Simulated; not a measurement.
Problem. Al (fcc (Cu type), Fm-3m) is relaxed with PBEsol in a plane-wave PAW code. What lattice parameters of the conventional cell result?

Solution. a = 4.014 Å.

Measured, for comparison: a (Å) 4.018 [static lattice; 0 K; as given in Daniel Mejia-Rodriguez, S. B. Trickey, Physical review. B. (2018), arXiv:1807.09216] against 4.014. The calculation is for a static lattice.

Symmetry was held in the PBEsol relaxation.

Potentials: the earlier of the program's two PAW sets. The files were generated under PBE; for other functionals the program regenerates the frozen cores, and for LDA and PBEsol the local potential too.
